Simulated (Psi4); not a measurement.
**NH (SMILES [NH]) at UCAM-B3LYP/aug-cc-pVTZ**

Aim: the vertical ionisation energy of NH at UCAM-B3LYP/aug-cc-pVTZ, from 2 runs. 

The results are computed with Psi4 1.11.

2 further runs of the same task are left out: 2 set aside as unsound or not needed.

**Experimental background.**

Q: What is the bond length?
A: The isotope-independent Born–Oppenheimer equilibrium distance is 103.606721 ± 0.000013 pm, derived from a Dunham analysis of rotational and ro-vibrational data for NH, ¹⁵NH, ND and ¹⁵ND [1].

Q: What are the rotational constants of ¹⁵ND?
A: Millimetre and submillimetre-wave spectroscopy of a discharge in ¹⁵N₂, D₂ and argon, in a cell cooled by liquid nitrogen, gives B₀ = 261083.4809 ± 0.0096 MHz and B₁ = 253597.797 ± 0.024 MHz, with 1σ statistical errors [1]. Zero-point motion places B₀ about 1.4 % below the equilibrium constant, as half the step from B₀ to B₁ shows.

Q: How large is the spin-spin splitting?
A: For ¹⁵ND in v = 0, the same spectra give the electron spin-spin parameter λ₀ = 27544.852 ± 0.022 MHz [1]; the zero-field splitting D is 2λ.

Q: What are the hyperfine constants?
A: In v = 0 of ¹⁵ND, the Fermi contact constants b_F are −26.519 ± 0.020 MHz for ¹⁵N and −10.062 ± 0.021 MHz for D, and the dipolar constants c are 95.154 ± 0.056 MHz and 14.236 ± 0.078 MHz [1]. The deuterium quadrupole coupling eQq is 0.271 ± 0.093 MHz [1], so its 1σ error is about a third of the value.

Q: Where does NH emit?
A: A peak at 336.0 nm in the optical emission of an Ar/H₂/N₂ hollow cathode discharge is attributed, with reference to earlier work, to the A ³Π–X ³Σ⁻ band [2]. It is the position of an emission band, not a vertical excitation energy.

Sources

[1] "The rotational spectrum of $^{15}$ND. Isotopic-independent Dunham-type analysis of the imidogen radical" (2018, arXiv:1811.02370)
[2] "Generation of Ammonia in a Pulsed Hollow Cathode Discharge Operated in an Ar/H2/N2 Gas Mixture Detected by Fourier Transform Infrared" (2024, doi:10.1021/acssuschemeng.4c08054)

The runs below aren't set against these values.

## 1. The molecule

NH: 2 atoms, total charge 0, spin state triplet. As SMILES, `[NH]`. The bond length is the measured one.

Bond lengths: N1–H2 1.036 Å.

## 2. Energy and forces at UCAM-B3LYP/aug-cc-pVTZ

job.json

```json
{
  "schema_name": "qcschema_input",
  "schema_version": 1,
  "molecule": {
    "schema_name": "qcschema_molecule",
    "schema_version": 2,
    "symbols": ["N", "H"],
    "geometry": [0.0, 0.0, 0.0, 0.0, 0.0, 1.95815311],
    "molecular_charge": 0,
    "molecular_multiplicity": 3,
    "fix_symmetry": "c1"
  },
  "driver": "gradient",
  "model": {
    "method": "cam-b3lyp",
    "basis": "aug-cc-pVTZ"
  },
  "keywords": {
    "reference": "uks",
    "puream": true,
    "e_convergence": 1e-09,
    "d_convergence": 1e-08,
    "scf_type": "pk",
    "dft_radial_points": 99,
    "dft_spherical_points": 590,
    "maxiter": 200,
    "scf_properties": ["LOWDIN_CHARGES", "QUADRUPOLE", "WIBERG_LOWDIN_INDICES"]
  }
}
```

On the command line:

```console
$ psi4 --qcschema job.json -n 1 --memory 1600MB
```

stdout:

```text
[...]
  Running in c1 symmetry.
[...]
  Nuclear repulsion =    3.574797069877748
[...]
  Multiplicity = 3
[...]
  Nalpha       = 5
  Nbeta        = 3
[...]
    Number of basis functions: 69
[...]
   @UKS iter   1:   -55.18918387892431   -6.06209e-01   3.72871e-03 DIIS/ADIIS
[...]
   @UKS iter  10:   -55.21907157761608   -7.74492e-13   2.05103e-09 DIIS
[...]
   @S^2 Observed:                2.005727499E+00
[...]
    Orbital Energies [Eh]
    ---------------------
    Alpha Occupied:
       1A    -14.474686     2A     -0.929712     3A     -0.478656
       4A     -0.412643     5A     -0.412643
    Alpha Virtual:
       6A      0.008601     7A      0.096366     8A      0.100499
       9A      0.100499    10A      0.119920    11A      0.188855
      12A      0.220863    13A      0.220863    14A      0.349144
      15A      0.383217    16A      0.383217    17A      0.433603
      18A      0.485592    19A      0.485592    20A      0.644908
      21A      0.644908    22A      0.662487    23A      0.688179
      24A      0.829337    25A      0.829337    26A      0.854210
[...]
  @UKS Final Energy:   -55.21907157761608
   => Energetics <=
    Nuclear Repulsion Energy =              3.5747970698777483
    One-Electron Energy =                 -81.6333813252028904
    Two-Electron Energy =                  28.0496592553292388
    DFT Exchange-Correlation Energy =      -5.2101465776201792
    Empirical Dispersion Energy =           0.0000000000000000
    VV10 Nonlocal Energy =                  0.0000000000000000
    Total Energy =                        -55.2190715776160843
[...]
 Multipole Moments:
 ------------------------------------------------------------------------------------
     Multipole            Electronic (a.u.)      Nuclear  (a.u.)        Total (a.u.)
 ------------------------------------------------------------------------------------
 L = 1.  Multiply by 2.5417464519 to convert [e a0] to [Debye]
 Dipole X            :         -0.0000000            0.0000000           -0.0000000
 Dipole Y            :         -0.0000000            0.0000000           -0.0000000
 Dipole Z            :         -0.2915399            0.9063969            0.6148570
 Magnitude           :                                                    0.6148570
 L = 2.  Multiply by 1.3450342976 to convert [e a0^2] to [Debye ang]
 Quadrupole XX       :         -4.8140328            0.0000000           -4.8140328
 Quadrupole XY       :         -0.0000000            0.0000000           -0.0000000
[...]
  -Total Gradient:
     Atom            X                  Y                   Z
    ------   -----------------  -----------------  -----------------
       1       -0.000000000000    -0.000000000000     0.001351853658
       2       -0.000000000000    -0.000000000000    -0.001351904287
[...]
```

The result, in JSON:

```text
{
 "driver": "gradient",
 "model": {
  "method": "cam-b3lyp",
  "basis": "aug-cc-pVTZ"
 },
 "success": true,
 "return_result": [-9.851506590963117e-14, -3.7269927842447964e-14, 0.0013518536575415907, -5.818492951303276e-16, -3.9008093552346566e-16, -0.0013519042869873654],
 "properties": {
  "calcinfo_nbasis": 69,
  "calcinfo_nmo": 69,
  "calcinfo_nalpha": 5,
  "calcinfo_nbeta": 3,
  "calcinfo_natom": 2,
  "nuclear_repulsion_energy": 3.5747970698777483,
  "return_energy": -55.219071577616084,
  "return_gradient": [-9.851506590963117e-14, -3.7269927842447964e-14, 0.0013518536575415907, -5.818492951303276e-16, -3.9008093552346566e-16, -0.0013519042869873654],
  "scf_one_electron_energy": -81.63338132520289,
  "scf_two_electron_energy": 28.04965925532924,
  "scf_xc_energy": -5.210146577620179,
  "scf_dipole_moment": [-1.6506854548708639e-15, -1.4504879532174173e-15, 0.6148570117595642],
  "scf_total_energy": -55.219071577616084,
  "scf_total_gradient": [-9.851506590963117e-14, -3.7269927842447964e-14, 0.0013518536575415907, -5.818492951303276e-16, -3.9008093552346566e-16, -0.0013519042869873654],
  "scf_iterations": 10
 }
}
```

Run time: 15 s. Hardware: 1 thread of AMD EPYC 7R43 (Zen 3), shared host; peak memory 0.52 GiB.

## 3. The doublet cation, same level

input.inp

```
memory 1.6 GB

molecule system {
  1 2
  N      0.000000     0.000000     0.000000
  H      0.000000     0.000000     1.036210
  units angstrom
  symmetry c1
}

set basis aug-cc-pVTZ
set reference uks
set puream true
set e_convergence 1e-09
set d_convergence 1e-08
set scf_type pk
set dft_radial_points 99
set dft_spherical_points 590
set maxiter 200

result, w = gradient('cam-b3lyp', return_wfn=True)
print_variables()
```

On the command line:

```console
$ psi4 -i input.inp -o input.out -n 1
```

input.out:

```text
[...]
  Running in c1 symmetry.
[...]
  Nuclear repulsion =    3.574797072687969
[...]
  Multiplicity = 2
[...]
  Nalpha       = 4
  Nbeta        = 3
[...]
    Number of basis functions: 69
[...]
   @UKS iter   1:   -54.68990964825504   -1.06935e-01   2.77946e-03 ADIIS/DIIS
[...]
   @UKS iter   9:   -54.71409954662603   -6.89937e-12   2.41631e-09 DIIS
[...]
   @S^2 Observed:                7.523580802E-01
[...]
    Orbital Energies [Eh]
    ---------------------
    Alpha Occupied:
       1A    -15.046133     2A     -1.383052     3A     -0.929196
       4A     -0.885953
    Alpha Virtual:
       5A     -0.598467     6A     -0.223155     7A     -0.114345
       8A     -0.105841     9A     -0.103776    10A     -0.077169
      11A     -0.031935    12A     -0.007724    13A     -0.005510
      14A      0.098215    15A      0.098947    16A      0.113837
      17A      0.181016    18A      0.218529    19A      0.219000
      20A      0.330672    21A      0.337974    22A      0.364576
      23A      0.392735    24A      0.541976    25A      0.542157
[...]
  @UKS Final Energy:   -54.71409954662603
   => Energetics <=
    Nuclear Repulsion Energy =              3.5747970726879688
    One-Electron Energy =                 -77.6812760369345483
    Two-Electron Energy =                  24.3560135857002216
    DFT Exchange-Correlation Energy =      -4.9636341680796763
    Empirical Dispersion Energy =           0.0000000000000000
    VV10 Nonlocal Energy =                  0.0000000000000000
    Total Energy =                        -54.7140995466260307
[...]
 Multipole Moments:
 ------------------------------------------------------------------------------------
     Multipole            Electronic (a.u.)      Nuclear  (a.u.)        Total (a.u.)
 ------------------------------------------------------------------------------------
 L = 1.  Multiply by 2.5417464519 to convert [e a0] to [Debye]
 Dipole X            :          0.0000000            0.0000000            0.0000000
 Dipole Y            :          0.0000000            0.0000000            0.0000000
 Dipole Z            :         -0.1207716            0.9063969            0.7856253
 Magnitude           :                                                    0.7856253
[...]
  -Total Gradient:
     Atom            X                  Y                   Z
    ------   -----------------  -----------------  -----------------
       1       -0.000000000000     0.000000000000     0.028338016247
       2        0.000000000000    -0.000000000000    -0.028338050133
[...]
```

Wall time 14 s (1 thread of AMD EPYC 7R43 (Zen 3), shared host); peak memory 0.52 GiB.

## 4. Outcome

At UCAM-B3LYP/aug-cc-pVTZ:

| quantity | value |
| --- | --- |
| triplet NH: total energy | -55.21907 Eh |
| triplet NH: dipole moment | 1.56 D |
| triplet NH: HOMO energy (highest over α and β) | -11.23 eV |
| triplet NH: LUMO energy (lowest over α and β) | -1.69 eV |
| triplet NH: ⟨S²⟩ | 2.006 |
| triplet NH: largest force on an atom | 0.070 eV/Å |
| doublet cation: total energy | -54.71410 Eh |
| doublet cation: HOMO energy (highest over α and β) | -24.11 eV |
| doublet cation: LUMO energy (lowest over α and β) | -16.29 eV |
| doublet cation: ⟨S²⟩ | 0.752 |
| doublet cation: largest force on an atom | 1.457 eV/Å |
| vertical ionisation energy (to the doublet cation) | 13.741 eV |

**Reading.** The vertical ionisation energy comes to 13.74 eV (1326 kJ/mol).
